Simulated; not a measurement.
**AlSiH₂+ (triplet): from Hartree-Fock to the top rungs, def2-QZVPP**

Aim: climb from Hartree-Fock through coupled cluster for AlSiH₂+ (triplet) at one geometry and basis, and see what each rung misses.

Method: def2-QZVPP, core rule «outside noble gas», up to 10 orbitals frozen; program: unnamed code, Gaussian basis.

To be run: UHF; ROHF; CCSD(T) on UHF.

2 further runs of the same task are left out: 2 set aside as unsound or not needed.

### Step 1. The system

The geometry is a PBE0/def2-TZVP stationary point (not a proven minimum) of the parent state, kept for this charge and spin.

4 atoms, charge 1, spin multiplicity 3.

Atoms are counted from 1 here; the program's logs count them from 0.

Bond lengths: Si1–Al2 2.509 Å, Si1–H3 1.501 Å, Si1–H4 1.501 Å. Angles: Al2–Si1–H3 121.8°, Al2–Si1–H4 121.8°, H3–Si1–H4 104.9°.

In the tables R marks a restricted open-shell determinant and U an unrestricted one; energies count from the table's Hartree-Fock row.

### Step 2. UHF

in.yaml reads:

```yaml
crystal:
  periodic: [false, false, false]
  atoms:
    - {symbol: Si, position_ang: [-0.056321, 0.000000, 1.156776]}
    - {symbol: Al, position_ang: [0.030473, 0.000000, -1.350744]}
    - {symbol: H, position_ang: [0.376805, -1.189387, 1.962674]}
    - {symbol: H, position_ang: [0.376805, 1.189387, 1.962674]}
basis:
  gaussian: {orbitals: "def2-QZVPP.json"}
total_charge: 1
magnetization: {spin_polarized: true, initial_magnetization: 2}
hamiltonian: {xc: hf}
output: {orbitals: {seedname: orbitals}}
```

On the command line:

```bash
> dft run in.yaml --threads 1 --pin off --events-out ev --progress --plain --max-ram 2393MiB
```

What it wrote:

```text
Functional definition: HF
  name "HF"
  cite "Fock, Z. Phys. 61, 126 (1930) doi:10.1007/BF01340294"
  parent pbe
  exchange = exact_x
  correlation = 0
989 factors; their error is unknown
mean field evaluation 1: about -14466.7414 eV, gradient 1.3e1 eV
mean field evaluation 2: about -14468.5237 eV, gradient 4.9e0 eV
mean field evaluation 4: about -14468.8535 eV, gradient 7.7e-1 eV
mean field evaluation 8: about -14468.8741 eV, gradient 7.9e-2 eV
mean field evaluation 16: about -14468.9351 eV, gradient 9.6e-6 eV
mean field -14468.93509446 eV, -531.7235573250 hartree, gradient 9.6e-6 eV, S^2 2.041626; 0 other end points of the search recorded, 0 dependent functions left out
reference -14468.93509446 eV, -531.7235573250 hartree; 15, 13 occupied and 185, 187 virtual orbitals, 989 factors
Total energy: -14468.93509446 eV, -531.7235573250 hartree
```

Wall time 6.5 s (1 thread of Arm Neoverse V1, shared host); peak memory 0.39 GiB.

From the report: ⟨S²⟩ of the determinant 2.042 (pure triplet: 2.00).

### Step 3. ROHF

Changes to in.yaml since step 2:

```diff
@@ -10,3 +10,3 @@
 total_charge: 1
-magnetization: {spin_polarized: true, initial_magnetization: 2}
+magnetization: {spin_polarized: false, initial_magnetization: 2}
 hamiltonian: {xc: hf}
```

The command is unchanged.

What it wrote:

```text
Functional definition: HF
  name "HF"
  cite "Fock, Z. Phys. 61, 126 (1930) doi:10.1007/BF01340294"
  parent pbe
  exchange = exact_x
  correlation = 0
989 factors; their error is unknown
mean field evaluation 1: about -14466.9116 eV, gradient 1.4e1 eV
mean field evaluation 2: about -14468.1298 eV, gradient 8.4e0 eV
mean field evaluation 4: about -14468.6373 eV, gradient 8.2e-1 eV
mean field evaluation 8: about -14468.6704 eV, gradient 1.0e-1 eV
mean field evaluation 16: about -14430.1185 eV, gradient 6.2e1 eV
mean field -14468.73161085 eV, -531.7160794404 hartree, gradient 4.5e-5 eV, S^2 2.000000; 1 other end points of the search recorded, 0 dependent functions left out
reference -14468.73161085 eV, -531.7160794404 hartree; 15, 13 occupied and 185, 187 virtual orbitals, 989 factors
Total energy: -14468.73161085 eV, -531.7160794404 hartree
```

It took 7.5 s on 1 thread of Arm Neoverse V1, shared host; peak memory 0.37 GiB.

### Step 4. CCSD(T) on UHF

Changes to in.yaml since step 3:

```diff
@@ -10,4 +10,3 @@
 total_charge: 1
-magnetization: {spin_polarized: false, initial_magnetization: 2}
-hamiltonian: {xc: hf}
-output: {orbitals: {seedname: orbitals}}
+magnetization: {spin_polarized: true, initial_magnetization: 2}
+correlation: {method: ccsd_t, electrons: outside_noble_gas}
```

On the command line:

```bash
> dft run in.yaml --threads 4 --pin off --events-out ev --progress --plain --max-ram 9574MiB
```

What it wrote:

```text
Functional definition: HF
  name "HF"
  cite "Fock, Z. Phys. 61, 126 (1930) doi:10.1007/BF01340294"
  parent pbe
  exchange = exact_x
  correlation = 0
1167 factors; integrals over basis functions are off by at most 7.1e-4 eV
mean field evaluation 1: about -14466.8004 eV, gradient 1.3e1 eV
mean field evaluation 2: about -14466.8024 eV, gradient 1.3e1 eV
mean field evaluation 4: about -14468.8209 eV, gradient 2.1e0 eV
mean field evaluation 8: about -14468.9340 eV, gradient 1.5e-1 eV
mean field evaluation 16: about -14468.5832 eV, gradient 4.9e0 eV
mean field evaluation 32: about -14467.5507 eV, gradient 6.1e-2 eV
mean field evaluation 64: about -14467.5511 eV, gradient 2.7e-2 eV
mean field evaluation 96: about -14467.0483 eV, gradient 1.9e0 eV
mean field -14468.93549615 eV, -531.7235720867 hartree, gradient 2.0e-6 eV, S^2 2.041626; 1 other end points of the search recorded, 0 dependent functions left out
determinant -14468.93549615 eV, -531.7235720867 hartree, with singles and doubles -14473.69386392 eV, -531.8984388771 hartree
determinant -14467.55117818 eV, -531.6726993396 hartree, with singles and doubles -14472.06452696 eV, -531.8385618481 hartree
10 core orbitals not correlated: weight in the atoms' cores, before any rotation towards them, 1.000 or more for the frozen orbitals, at most 0.000 for the correlated occupied ones
reference -14468.93549615 eV, -531.7235720867 hartree; 5, 3 occupied and 185, 187 virtual orbitals, 1167 factors
second order -3.74835313 eV of doubles, -0.00000000 eV of singles
cycle   1  -4.55417538 eV  change   -3.6e-1 eV  update   2.7e-2
cycle   2  -4.57240049 eV  change   -1.8e-2 eV  update   6.7e-3
cycle   3  -4.57499881 eV  change   -2.6e-3 eV  update   3.1e-3
cycle   4  -4.57654187 eV  change   -1.5e-3 eV  update   1.4e-3
cycle   5  -4.57721819 eV  change   -6.8e-4 eV  update   8.4e-4
cycle   6  -4.57742691 eV  change   -2.1e-4 eV  update   4.0e-4
cycle   7  -4.57747253 eV  change   -4.6e-5 eV  update   1.8e-4
cycle   8  -4.57745543 eV  change    1.7e-5 eV  update   8.7e-5
cycle   9  -4.57741021 eV  change    4.5e-5 eV  update   4.0e-5
cycle  10  -4.57739438 eV  change    1.6e-5 eV  update   1.6e-5
cycle  11  -4.57739582 eV  change   -1.4e-6 eV  update   7.3e-6
perturbative correction -0.18521335 eV, -0.0068064649 hartree
Total energy: -14473.69810531 eV, -531.8985947452 hartree
```

Wall time 23 s (4 threads of Arm Neoverse V1, shared host); peak memory 3.3 GiB.

From the report: ⟨S²⟩ of the determinant 2.042 (pure triplet: 2.00); correlation -4.7626 eV; T1 0.028; largest double amplitude 0.06.

### Step 5. Misses and costs

No level here is safe as a reference; UCCSD(T) serves as a yardstick only. 

| method | energy from the lowest ROHF (meV) | from UCCSD(T) (meV) | time |
| --- | --- | --- | --- |
| ROHF | 0.0 | +4966.5 |  |
| UHF | -203.9 | +4762.6 |  |
| UMP2 | -3952.2 | +1014.3 |  |
| UCCSD | -4781.3 | +185.2 |  |
| UCCSD(T) | -4966.5 | 0 | 23 s |

### Step 6. What came out

| quantity | value |
| --- | --- |
| UCCSD(T) from the ROHF energy | -4.9665 eV |
| UMP2 from UCCSD(T) | +1014.3 meV |
